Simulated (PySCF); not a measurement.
**AlCl (SMILES [Al][Cl]) at 6 levels**

Aim: a comparison of 6 runs (MP2/STO-6G, UMP2/STO-6G, CCSDT/STO-6G, CCSD(T)/STO-6G, UCCSD(T)/STO-6G, FCI/STO-6G) of AlCl. 

The calculation is run with PySCF 2.14.0.

15 further runs of the same task are left out: 4 that didn't finish, 11 set aside as unsound or not needed.

**What is known from experiment.**

For the free AlCl molecule, ultraviolet absorption in laser-ablated gas cooled by helium puts the A¹Π(v′=0) ← X¹Σ⁺(v=0) Q branch of Al³⁵Cl, a peak of overlapping lines, at 38237.4877 ± 0.0005 cm⁻¹ [1]. Laser-induced fluorescence in a cryogenic buffer-gas beam used the same Q transitions, at a nominal wavelength of 261.5 nm [2]. A Dunham fit to the absorption data, which cover only the 0–0 and 1–1 bands, gives a minimum-to-minimum energy Tₑ of 38253.22 ± 0.02 cm⁻¹ [1]. The Q-branch peak lies about 16 cm⁻¹ below this, chiefly because the zero-point energy is smaller in the A state.

For the A state, the fit gives harmonic frequencies ωₑ of 452.54 ± 0.05 cm⁻¹ (Al³⁵Cl) and 447.19 ± 0.05 cm⁻¹ (Al³⁷Cl) [1]; anharmonicity puts the fundamentals about 11 cm⁻¹ lower. The rotational constants Bₑ are 0.24535 ± 0.00002 and 0.23958 ± 0.00002 cm⁻¹, respectively [1]. The equilibrium bond length is reported as 2.1220 Å [1], but Bₑ implies a bond about 0.002 Å longer, so the third decimal is doubtful.

For the a³Π₁ state, two experimental Tₑ values quoted from earlier work are 24593.84 and 24855.46 cm⁻¹ [1]. Their difference is close to the zero-point energy of the triplet state, so the higher value may refer to its v=0 level, counted from the ground-state minimum, rather than to its own minimum. The same two experiments give a³Π₁–a³Π₀ splittings of 65.84 and 62.36 cm⁻¹, and a³Π₂–a³Π₁ splittings of 64.16 and 64.29 cm⁻¹ [1]; the spread is thus much larger for the lower interval.

Sources

[1] "Spectroscopy on the $A^1\Pi \leftarrow X^1\Sigma^+$ Transition of Buffer-Gas Cooled AlCl" (2021, arXiv:2105.01211)
[2] "Low Duty Cycle Pulsed UV Technique for Spectroscopy of Aluminum Monochloride" (2024, arXiv:2406.03483)

This is context; the session makes no direct comparison.

### 1 The molecule

The species is AlCl (2 atoms), meant as a singlet with charge 0. As SMILES, `[Al][Cl]`. The Al1–Cl2 distance was set to 4.686 Å, away from the relaxed value.

### 2 A single-point energy at MP2/STO-6G (run 1)

File start.xyz:

```xyz
2
AlCl
Al     0.000000     0.000000    -2.556087
Cl     0.000000     0.000000     2.130113
```

File job.py:

```python
from pyscf import gto, scf, mp

mol = gto.M(
    atom='start.xyz',
    charge=0,
    max_memory=1860,
    spin=0,
    basis='sto-6g',
    verbose=3,
)

calc0 = scf.RHF(mol)
calc0.conv_tol = 1e-10
calc0.kernel()
if not calc0.converged:
    calc0 = calc0.newton().run(calc0.mo_coeff, calc0.mo_occ)

pt = mp.MP2(calc0, frozen=10).run()
energy = pt.e_tot
print('E = %.10f Eh' % energy)
```

On the command line:

```
$ OMP_NUM_THREADS=1 python job.py
```

Standard output:

```text
converged SCF energy = -698.842418693033
E(RMP2) = -698.864377735864  E_corr = -0.021959042830552
E(SCS-RMP2) = -698.868769482131  E_corr = -0.0263507890981774
E = -698.8643777359 Eh
```

Run time: 0.68 s. Hardware: 1 thread of Arm Neoverse V2, shared host; peak memory 0.11 GiB.

### 3 A single-point energy at UMP2/STO-6G (run 2)

File input.py:

```python
from pyscf import gto, scf, mp

mol = gto.M(
    atom=[
    ('Al', (0.000000, 0.000000, -2.556087)),
    ('Cl', (0.000000, 0.000000, 2.130113)),
],
    verbose=3,
    charge=0,
    max_memory=1860,
    basis='sto-6g',
    spin=0,
)

mf = scf.UHF(mol)
mf.conv_tol = 1e-10
mf.kernel()
if not mf.converged:
    mf = mf.newton().run(mf.mo_coeff, mf.mo_occ)
for _ in range(3):
    mo, _, stable, _ = mf.stability(return_status=True)
    if stable:
        break
    mf.kernel(mf.make_rdm1(mo, mf.mo_occ))

pt = mp.MP2(mf, frozen=10).run()
energy = pt.e_tot
print('Final energy', energy)
```

On the command line:

```
$ OMP_NUM_THREADS=1 python input.py
```

Standard output:

```text
converged SCF energy = -698.842418693032  <S^2> = 3.7019277e-11  2S+1 = 1
<class 'pyscf.scf.uhf.UHF'> wavefunction is stable in the internal stability analysis
E(UMP2) = -698.864377735842  E_corr = -0.0219590428099865
E(SCS-UMP2) = -698.868769482105  E_corr = -0.0263507890732284
Final energy -698.8643777358416
```

It took 0.7 s on 1 thread of Arm Neoverse V2, shared host; peak memory 0.12 GiB.

Runs 3 to 4 aren't shown in full; the table further down has their settings and results.

### 4 The energy at UCCSD(T)/STO-6G (run 5)

File input.xyz:

```xyz
2

Al     0.000000     0.000000    -2.556087
Cl     0.000000     0.000000     2.130113
```

File input.py:

```python
from pyscf import gto, scf, cc

mol = gto.M(
    atom='input.xyz',
    spin=0,
    basis='sto-6g',
    verbose=4,
    charge=0,
    max_memory=1860,
)

mf = scf.UHF(mol)
mf.conv_tol = 1e-10
mf.kernel()
if not mf.converged:
    mf = mf.newton().run(mf.mo_coeff, mf.mo_occ)
for _ in range(3):
    mo, _, stable, _ = mf.stability(return_status=True)
    if stable:
        break
    mf.kernel(mf.make_rdm1(mo, mf.mo_occ))

mycc = cc.CCSD(mf, frozen=10)
mycc.kernel()
e_t = mycc.ccsd_t()
e_final = mycc.e_tot + e_t
print(f'total energy: {e_final:.8f} hartree')
```

On the command line:

```
$ OMP_NUM_THREADS=1 python input.py
```

Standard output:

```text
PySCF version 2.14.0

[... 66 lines left out ...]
converged SCF energy = -698.842418693032  <S^2> = 3.7019277e-11  2S+1 = 1
[... 14 lines left out ...]
Init t2, MP2 energy = -0.0219590428068361
[... 15 lines left out ...]
UCCSD converged
[... 2 lines left out ...]
total energy: -698.88091793 hartree
```

Wall time 0.8 s (1 thread of Arm Neoverse V2, shared host); peak memory 0.12 GiB.

### 5 The energy at FCI/STO-6G (run 6)

File calc.py:

```python
from pyscf import gto, scf, mcscf
from pyscf import fci

mol = gto.Mole()
mol.atom = 'Al 0.000000 0.000000 -2.556087; Cl 0.000000 0.000000 2.130113'
mol.verbose = 3
mol.basis = 'sto-6g'
mol.charge = 0
mol.max_memory = 1860
mol.build()

myscf = scf.RHF(mol)
myscf.conv_tol = 1e-10
myscf.kernel()
if not myscf.converged:
    myscf = myscf.newton().run(myscf.mo_coeff, myscf.mo_occ)

cas = mcscf.CASCI(myscf, myscf.mo_coeff.shape[-1] - 10, (mol.nelec[0] - 10, mol.nelec[1] - 10))  # full CI above the frozen core
cas.fcisolver = fci.direct_spin0.FCI(mol)  # even spin states alone
cas.kernel()
print('<S^2> = %.4f' % cas.fcisolver.spin_square(cas.ci, cas.ncas, cas.nelecas)[0])
e_final = cas.e_tot
print('Final energy', e_final)
```

On the command line:

```
$ OMP_NUM_THREADS=1 python calc.py
```

Standard output:

```text
converged SCF energy = -698.842418693033
CASCI E = -698.880917850364  E(CI) = -18.6027781236158  S^2 = 0.0000000
<S^2> = 0.0000
Final energy -698.8809178503639
```

Wall time 0.74 s (1 thread of Arm Neoverse V2, shared host); peak memory 0.12 GiB.

### 6 Overview of the runs

| run | level | follow instability | energy (Eh) | dipole moment (D) of the reference | HOMO energy (eV) | LUMO energy (eV) | wall time |
| --- | --- | --- | --- | --- | --- | --- | --- |
| 1 | MP2/STO-6G | – | -698.864378 | 22.06 | -1.52 | 3.75 | 0.68 s |
| 2 | UMP2/STO-6G | yes | -698.864378 | 22.06 | -1.52 | 3.75 | 0.7 s |
| 3 | CCSDT/STO-6G | – | -698.880918 | 22.06 | -1.52 | 3.75 | 0.74 s |
| 4 | CCSD(T)/STO-6G | – | -698.880918 | 22.06 | -1.52 | 3.75 | 0.64 s |
| 5 | UCCSD(T)/STO-6G | yes | -698.880918 | 22.06 | -1.52 | 3.75 | 0.8 s |
| 6 | FCI/STO-6G | – | -698.880918 | 22.06 | -1.52 | 3.75 | 0.74 s |

### 7 Results

```
                                           quantity          value
                                run 6: total energy  -698.88092 Eh
        run 6: dipole moment (Hartree–Fock density)        22.06 D
         run 6: HOMO energy (Hartree–Fock orbitals)       -1.52 eV
         run 6: LUMO energy (Hartree–Fock orbitals)        3.75 eV
       run 6: HOMO–LUMO gap (Hartree–Fock orbitals)        5.26 eV
run 6: correlation energy (10 core orbitals frozen)      -38.5 mEh
```

What this shows: Against full CI in this basis: MP2 +16.5 mEh; UMP2 +16.5 mEh; CCSDT +0.0 mEh; CCSD(T) -0.0 mEh; UCCSD(T) -0.0 mEh. In runs 1, 2, 3, 4, 5, 6 the basis is minimal, so the values are rough. All runs together took 4.3 s, the longest 0.8 s.
